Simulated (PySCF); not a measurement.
# N2 (nitrogen) at SVWN5/def2-TZVPPD

What is the vertical ionisation energy of N2 (nitrogen) at SVWN5/def2-TZVPPD? 

The results are computed with PySCF 2.14.0.

3 further runs of the same task are left out: 3 set aside as unsound or not needed. Runs told in other sessions of the task aren't counted.

**The experiment to reproduce.**

NIST CCCBDB quotes, for the gas: vertical ionisation energy 15.58 eV.

How close the calculation comes is told below.

## (1) The system as given

N2 has 2 atoms, charge 0, and is taken as a singlet. As SMILES, `N#N`. Geometry: relaxed at PBE0-D4/def2-TZVP.

Bond lengths: N1–N2 1.090 Å.

## (2) A single-point energy at SVWN5/def2-TZVPPD

The input, run.py:

```python
from pyscf import gto, dft

mol = gto.M(
    atom='''
N      0.879668    -0.284026     0.453156
N     -0.879668     0.284026    -0.453156
''',
    max_memory=1860,
    verbose=3,
    spin=0,
    charge=0,
    basis='def2-tzvppd',
    unit='bohr',
)

calc0 = dft.RKS(mol)
calc0.xc = 'svwn'
calc0.grids.level = 5
calc0.conv_tol = 1e-10
calc0.kernel()
if not calc0.converged:
    calc0 = calc0.newton().run(calc0.mo_coeff, calc0.mo_occ)

e_final = calc0.e_tot
print('E(%s) = %.9f' % ('SVWN5', e_final))
```

Started as:

```bash
OMP_NUM_THREADS=1 python run.py
```

Log:

```text
converged SCF energy = -108.691426411326
E(SVWN5) = -108.691426411
```

Run time: 2.5 s. Hardware: 1 thread of Arm Neoverse V1, shared host; peak memory 0.22 GiB.

## (3) The doublet cation

The input, run.py:

```python
from pyscf import gto, dft

mol = gto.M(
    atom='N 0.465500 -0.150300 0.239800; N -0.465500 0.150300 -0.239800',
    spin=1,
    charge=1,
    verbose=3,
    max_memory=1860,
    basis='def2-tzvppd',
)

mf = dft.UKS(mol, xc='svwn')
mf.grids.level = 5
mf.conv_tol = 1e-10
mf.kernel()
if not mf.converged:
    mf = mf.newton().run(mf.mo_coeff, mf.mo_occ)

etot = mf.e_tot
print('Final energy', etot)
```

Started as:

```bash
OMP_NUM_THREADS=1 python run.py
```

Log:

```text
converged SCF energy = -108.117048713535  <S^2> = 0.75140172  2S+1 = 2.0014012
Final energy -108.11704871353463
```

Run time: 4.5 s. Hardware: 1 thread of Arm Neoverse V1, shared host; peak memory 0.23 GiB.

## (4) Outcome

Level: SVWN5/def2-TZVPPD.

```
                                          quantity          value
                          singlet N2: total energy  -108.69143 Eh
                         singlet N2: dipole moment         0.00 D
                           singlet N2: HOMO energy      -10.41 eV
                           singlet N2: LUMO energy       -2.08 eV
                         singlet N2: HOMO–LUMO gap        8.33 eV
                      doublet cation: total energy  -108.11705 Eh
doublet cation: HOMO energy (highest over α and β)      -22.72 eV
 doublet cation: LUMO energy (lowest over α and β)      -20.99 eV
                              doublet cation: ⟨S²⟩          0.751
vertical ionisation energy (to the doublet cation)      15.630 eV
```

In words: The vertical ionisation energy comes to 15.63 eV (1508 kJ/mol). The negative HOMO energy of the first species, 10.41 eV, lies 5.22 eV below that difference. The measured vertical value is 15.58 eV (NIST CCCBDB): this level is 0.05 eV (0.3 %) too high.
